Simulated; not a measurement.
RuO$_{2}$ (rutile, space group No. 136), PBEsol in a plane-wave PAW code, all energies at zero smearing, with the estimated change up to a 700 eV cutoff added, with one set of potentials and settings (totals compare only within such a set). Cell of 6 atoms (2 Ru, 4 O): -13872.910 eV.

```tsv
element	reference phase	E (eV/atom)
Ru	P6_3/mmc, 2 atoms in the cell	-5816.5470
O	C2/m, 4 atoms in the cell, spin-polarised	-558.3609
```

Formation energy per atom, worked out: (-13872.910 − 2×(-5816.5470) − 4×(-558.3609))/6 = -1.062 eV/atom (-102 kJ per mol of atoms), at 0 K, without zero-point energy or fitted corrections.

Measured, for comparison: ΔH_f (eV/atom) -1.05 [room temperature; 298 K; as given in arXiv:1811.08952] against -1.06. The calculation is for a static lattice.

Space group P4_2/mnm (rutile). Symmetry was held in the PBEsol relaxation. The run is not spin-polarised. The references are the lowest solids computed at this level, not always the standard phases (solids in place of the gases).

Potentials: the earlier of the program's two PAW sets. The files were generated under PBE; for other functionals the program regenerates the frozen cores, and for LDA and PBEsol the local potential too.
